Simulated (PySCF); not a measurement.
`N#[N+][O-]`: ΔSCF against reference XPS values

Measured values to reproduce (core binding energies): N 1s of N1 408.71 eV [2]; N 1s of N1 408.71 eV [3]; N 1s of N2 (atom 2) 412.59 eV [2]; N 1s of N2 412.59 eV [3]; O 1s of O3 541.42 eV [2]; O 1s of O3 541.42 eV [3]. Sources and the comparison follow the method.

N₂O.
Numbering: `[N:1]#[N+:2][O-:3]`

Structure used (PBE0-D3(BJ)/def2-TZVP), in Å, numbered top down from 1:
```
atom  x, y, z in Å
N1    -0.7962    0.3949    0.0644
N2     0.3216    0.4212    0.0530
O3     1.4957    0.4490    0.0410
```

Theory: delta-SCF UKS SCAN, pcX-3 on the ionised atom, pcseg-2 elsewhere, spin-free X2C (PySCF 2.14.0). Each binding energy is the total energy of the core-ionised species, with the hole localised on one atom, minus that of the ground state; both are solved self-consistently, so orbital relaxation is included.

| atom | environment | level | this calculation (eV) | reference (eV) | difference (eV) | source |
| --- | --- | --- | --- | --- | --- | --- |
| N1 | nitrogen bonded to N | N 1s | 408.48 | 408.70 | -0.22 | [1] |
| N1 | nitrogen bonded to N | N 1s | 408.48 | 408.71 | -0.23 | [2] |
| N1 | nitrogen bonded to N | N 1s | 408.48 | 408.71 | -0.23 | [3] |
| N1 | nitrogen bonded to N | N 1s | 408.48 | 408.92 | -0.44 | [4] |
| N1 | nitrogen bonded to N | N 1s | 408.48 | 410.39 | -1.91 | [5] |
| N2 | nitrogen bonded to N and O | N 1s | 412.59 | 412.59 | 0.00 | [2] |
| N2 | nitrogen bonded to N and O | N 1s | 412.59 | 412.59 | 0.00 | [3] |
| N2 | nitrogen bonded to N and O | N 1s | 412.59 | 412.60 | -0.01 | [1] |
| N2 | nitrogen bonded to N and O | N 1s | 412.59 | 412.81 | -0.22 | [4] |
| N2 | nitrogen bonded to N and O | N 1s | 412.59 | 414.22 | -1.63 | [5] |
| O3 | oxygen bonded to N | O 1s | 541.56 | 541.42 | +0.14 | [2] |
| O3 | oxygen bonded to N | O 1s | 541.56 | 541.42 | +0.14 | [3] |
| O3 | oxygen bonded to N | O 1s | 541.56 | 541.44 | +0.12 | [1] |
| O3 | oxygen bonded to N | O 1s | 541.56 | 541.65 | -0.09 | [4] |
| O3 | oxygen bonded to N | O 1s | 541.56 | 543.36 | -1.80 | [5] |

[1] computed, CVS-FCI/ACVTZ, gas; Reference energies for non-relativistic core ionization potentials, arXiv:2604.05920 Note: vertical, non-relativistic; basis ACVTZ (aug-cc-pCVXZ family as the paper defines it).
[2] measured, gas; Reference energies for non-relativistic core ionization potentials, arXiv:2604.05920
[3] measured, gas; Zheng, Zhang, Jin, Southworth, Cheng, Phys. Chem. Chem. Phys. 2022, 24, 13587
[4] computed, CVS-ΔCCSD(T)+ΔCVS, SFX2C-1e, CBS(cc-pCVXZ, X=T,Q,5), gas; Zheng, Zhang, Jin, Southworth, Cheng, Phys. Chem. Chem. Phys. 2022, 24, 13587
[5] computed, CVS-FCI/ACVDZ, gas; Reference energies for non-relativistic core ionization potentials, arXiv:2604.05920 Note: vertical, non-relativistic; basis ACVDZ (aug-cc-pCVXZ family as the paper defines it).

**Question.** How well does this level of theory reproduce the measurements here?

**Answer.** Over the 3 different measured values (3 distinct lines) the mean signed difference is -0.03 eV, the mean unsigned one 0.12 eV and the largest 0.23 eV; the computed references in the table aren't counted. The calculation is vertical and has no vibrational structure, and measured positions depend on the energy calibration.

The listed N 1s values span 4.11 eV, from N1 (bonded to N (triple bond)) to N2 (bonded to O and N (triple bond)). Summing the Pauling electronegativity differences to the bonded atoms, each weighted by its formal bond order, gives 0.00 for the lowest site and +0.40 for the highest.

The unrestricted hole states depart most from a pure doublet (⟨S²⟩ = 0.75; over 0.85 named) for N 1s of N2 (0.85), which makes this value less certain. Isolated species at its PBE0-D3(BJ)/def2-TZVP geometry, gas phase.

The PySCF run behind this (3 atoms in its input) took 14 s on one thread of Intel Xeon Platinum 8175M, with a peak memory of 0.44 GiB. The host was shared, so the time is rough.
